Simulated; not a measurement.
# BHS₂ (singlet): one geometry, many settings at a displaced geometry (v2)

Aim: run BHS₂ (singlet) at one geometry under a spread of methods and options, and see what each costs and gives.

Method: the settings change from run to run; program: unnamed code, Gaussian basis.

12 further runs of the same task are left out: 4 that didn't finish, 8 set aside as unsound or not needed. Runs told in other sessions of the task aren't counted.

### 1 What is computed

The geometry is a PBE0/def2-TZVP stationary point (not a proven minimum) with its atoms shifted at random (size 0.100 Å).

4 atoms, charge 0, spin multiplicity 1.

Atoms are counted from 1 here; the program's logs count them from 0.

Bond lengths: S1–B2 1.606 Å, B2–S3 1.769 Å, S3–H4 1.292 Å. Angles: S1–B2–S3 170.9°, B2–S3–H4 92.2°.

### 2 CISDTQ/STO-3G

The input, in.yaml:

```yaml
crystal:
  periodic: [false, false, false]
  atoms:
    - {symbol: S, position_ang: [0.064576, -0.266352, 2.111802]}
    - {symbol: B, position_ang: [-0.100329, -0.265400, 0.514347]}
    - {symbol: S, position_ang: [-0.023677, -0.375796, -1.249657]}
    - {symbol: H, position_ang: [0.059430, 0.907548, -1.376492]}
basis:
  gaussian: {orbitals: STO-3G}
hamiltonian: {pseudopotentials: {relativity: scalar}}
correlation: {active_space: {ras: {orbitals: [8, 0, 5], electrons: 16, max_holes: 4, max_particles: 4}, fixed_orbitals: true}}
output: {forces: true}
```

On the command line:

```sh
dft run in.yaml --threads 1 --pin off --events-out ev --progress --plain --max-ram 2393MiB
```

Output:

```text
Functional definition: HF
  name "HF"
  cite "Fock, Z. Phys. 61, 126 (1930) doi:10.1007/BF01340294"
  parent pbe
  exchange = exact_x
  correlation = 0
269 factors; integrals over basis functions are off by at most 3.9e-5 eV
mean field evaluation 1: about -22119.9856 eV, gradient 2.7e1 eV
mean field evaluation 2: about -22120.0091 eV, gradient 2.7e1 eV
mean field evaluation 4: about -22123.0469 eV, gradient 1.7e0 eV
mean field evaluation 8: about -22123.0671 eV, gradient 1.8e-2 eV
mean field -22123.06709853 eV, -813.0077203175 hartree, gradient 8.0e-7 eV, S^2 0.000000; 0 other end points of the search recorded, 0 dependent functions left out
reference -22123.06709853 eV, -813.0077203175 hartree; 19, 19 occupied and 5, 5 virtual orbitals, 269 factors
state -22127.00162581 eV, -813.1523115280 hartree
the calculation of the forces begins
Total energy: -22127.00162581 eV, -813.1523115280 hartree
Relativity: scalar
Atom 0 at     0.064576    -0.266352     2.111802 Å, force    -0.382649     0.047223    -1.590738 eV/Å
Atom 1 at    -0.100329    -0.265400     0.514347 Å, force     0.566526    -0.243892     1.675728 eV/Å
Atom 2 at    -0.023677    -0.375796    -1.249657 Å, force    -0.360471    -2.503836     0.401945 eV/Å
Atom 3 at     0.059430     0.907548    -1.376492 Å, force     0.176593     2.700505    -0.486935 eV/Å
Dipole moment:    -0.007856     0.151713    -0.117525 e Å
```

Run time: 0.94 s. Hardware: 1 thread of AMD EPYC 7B13, shared host.

From the report: 149,661 determinants.

### 3 BCCD on UHF/cc-pVDZ

The input, in.yaml:

```yaml
crystal:
  periodic: [false, false, false]
  atoms:
    - {symbol: S, position_ang: [0.064576, -0.266352, 2.111802]}
    - {symbol: B, position_ang: [-0.100329, -0.265400, 0.514347]}
    - {symbol: S, position_ang: [-0.023677, -0.375796, -1.249657]}
    - {symbol: H, position_ang: [0.059430, 0.907548, -1.376492]}
basis:
  gaussian: {orbitals: cc-pVDZ}
magnetization: {spin_polarized: true, initial_magnetization: 0}
hamiltonian: {pseudopotentials: {relativity: none}}
correlation: {method: bccd, electrons: outside_noble_gas, diis_vectors: 2}
scf: {lower_state_search: light}
```

Launched as before.

Output (excerpt; [...] marks lines left out):

```text
Functional definition: HF
  name "HF"
  cite "Fock, Z. Phys. 61, 126 (1930) doi:10.1007/BF01340294"
  parent pbe
[...]
562 factors; integrals over basis functions are off by at most 1.3e-3 eV
[...]
mean field -22323.67463059 eV, -820.3799111439 hartree, gradient 9.9e-6 eV, S^2 0.000000; 0 other end points of the search recorded, 0 dependent functions left out
11 core orbitals not correlated: weight in the atoms' cores, before any rotation towards them, 1.000 or more for the frozen orbitals, at most 0.000 for the correlated occupied ones
reference -22323.67463059 eV, -820.3799111439 hartree; 8, 8 occupied and 36, 36 virtual orbitals, 562 factors
second order -9.17297200 eV of doubles, -0.00000000 eV of singles
cycle   1  -9.61125090 eV  change   -4.4e-1 eV  update   9.5e-2
[...]
cycle  11  -9.93026925 eV  change   -1.5e-5 eV  update   1.9e-5
Total energy: -22333.60489984 eV, -820.7448418079 hartree
```

It took 1.8 s on 1 thread of AMD EPYC 7B13, shared host.

From the report: ⟨S²⟩ of the determinant 0.000 (pure singlet: 0.00); correlation -9.9303 eV; largest double amplitude 0.07.

### 4 CCSDT(Q)/B on RHF/6-31G

The input, in.yaml:

```yaml
crystal:
  periodic: [false, false, false]
  atoms:
    - {symbol: S, position_ang: [0.064576, -0.266352, 2.111802]}
    - {symbol: B, position_ang: [-0.100329, -0.265400, 0.514347]}
    - {symbol: S, position_ang: [-0.023677, -0.375796, -1.249657]}
    - {symbol: H, position_ang: [0.059430, 0.907548, -1.376492]}
basis:
  gaussian: {orbitals: 6-31G}
magnetization: {spin_polarized: false}
correlation: {method: ccsdt_q_b, electrons: outside_noble_gas}
output: {forces: true}
```

The command is unchanged.

Output (excerpt; [...] marks lines left out):

```text
Functional definition: HF
  name "HF"
  cite "Fock, Z. Phys. 61, 126 (1930) doi:10.1007/BF01340294"
  parent pbe
[...]
760 factors; integrals over basis functions are off by at most 7.3e-8 eV
[...]
mean field -22320.14219976 eV, -820.2500967056 hartree, gradient 8.3e-7 eV, S^2 0.000000; 0 other end points of the search recorded, 0 dependent functions left out
11 core orbitals not correlated: weight in the atoms' cores, before any rotation towards them, 1.000 or more for the frozen orbitals, at most 0.000 for the correlated occupied ones
reference -22320.14219976 eV, -820.2500967056 hartree; 8, 8 occupied and 18, 18 virtual orbitals, 760 factors
second order -4.49175244 eV of doubles, -0.00000000 eV of singles
cycle   1  -4.68619581 eV  change   -1.9e-1 eV  update   1.2e-1
[...]
cycle  13  -5.22409664 eV  change    5.7e-7 eV  update   1.6e-6
perturbative correction 0.00258088 eV, 0.0000948455 hartree
[...]
Total energy: -22325.36371552 eV, -820.4419838704 hartree
Atom 0 at     0.064576    -0.266352     2.111802 Å, force     0.087298     0.021232     2.464317 eV/Å
Atom 1 at    -0.100329    -0.265400     0.514347 Å, force    -0.022657    -0.243828    -0.899250 eV/Å
Atom 2 at    -0.023677    -0.375796    -1.249657 Å, force    -0.248410    -2.452615    -0.888330 eV/Å
Atom 3 at     0.059430     0.907548    -1.376492 Å, force     0.183770     2.675211    -0.676736 eV/Å
Dipole moment:    -0.005500     0.255811    -0.313398 e Å
```

It took 34 s on 1 thread of AMD EPYC 7B13, shared host; peak memory 0.39 GiB.

From the report: correlation -5.2215 eV; T1 0.018; largest double amplitude 0.10.

### 5 CCSDT(Q)/B on RHF/STO-3G

Changes to in.yaml since step 4:

```diff
@@ -8,5 +8,6 @@
 basis:
-  gaussian: {orbitals: 6-31G}
+  gaussian: {orbitals: STO-3G}
 magnetization: {spin_polarized: false}
-correlation: {method: ccsdt_q_b, electrons: outside_noble_gas}
+correlation: {method: ccsdt_q_b, electrons: all}
+scf: {lower_state_search: light}
 output: {forces: true}
```

Launched as before.

Output (excerpt; [...] marks lines left out):

```text
Functional definition: HF
  name "HF"
  cite "Fock, Z. Phys. 61, 126 (1930) doi:10.1007/BF01340294"
  parent pbe
[...]
412 factors; integrals over basis functions are off by at most 3.9e-8 eV
[...]
mean field -22077.51814696 eV, -811.3338272217 hartree, gradient 1.9e-6 eV, S^2 0.000000; 0 other end points of the search recorded, 0 dependent functions left out
reference -22077.51814696 eV, -811.3338272217 hartree; 19, 19 occupied and 5, 5 virtual orbitals, 412 factors
second order -3.46109544 eV of doubles, -0.00000000 eV of singles
cycle   1  -3.43408814 eV  change    2.7e-2 eV  update   1.4e-1
[...]
cycle  13  -4.02338225 eV  change    2.2e-7 eV  update   1.3e-6
perturbative correction 0.01706382 eV, 0.0006270837 hartree
[...]
Total energy: -22081.52446540 eV, -811.4810567086 hartree
Atom 0 at     0.064576    -0.266352     2.111802 Å, force    -0.381349     0.047313    -1.577207 eV/Å
Atom 1 at    -0.100329    -0.265400     0.514347 Å, force     0.565654    -0.251557     1.645497 eV/Å
Atom 2 at    -0.023677    -0.375796    -1.249657 Å, force    -0.361581    -2.500202     0.427887 eV/Å
Atom 3 at     0.059430     0.907548    -1.376492 Å, force     0.177276     2.704446    -0.496177 eV/Å
Dipole moment:    -0.007087     0.150036    -0.111095 e Å
```

Run time: 2 min. Hardware: 1 thread of AMD EPYC 7B13, shared host; peak memory 0.67 GiB.

From the report: correlation -4.0063 eV; T1 0.012; largest double amplitude 0.13.

### 6 All runs side by side

```tsv
level	correlated	functions	energy (eV)	time
CISDTQ/STO-3G (relativity set)	valence	24	-22127.0016	0.94 s
BCCD on UHF/cc-pVDZ	outside noble gas	55	-22333.6049	1.8 s
CCSDT(Q)/B on RHF/6-31G	outside noble gas	37	-22325.3637	34 s
CCSDT(Q)/B on RHF/STO-3G	all	24	-22081.5245	2 min
```

### 7 Results

| quantity | value |
| --- | --- |
| runs | 4 |
| quickest | CISDTQ/STO-3G (relativity set), 0.94 s |
| slowest | CCSDT(Q)/B on RHF/STO-3G, 2 min |

**Reading.** Total energies in different bases, with other cores or another treatment of relativity can't be set against each other. CCSDT(Q)/B on RHF/STO-3G took 127 times as long as CISDTQ/STO-3G (relativity set); the jobs differ in more than the method.
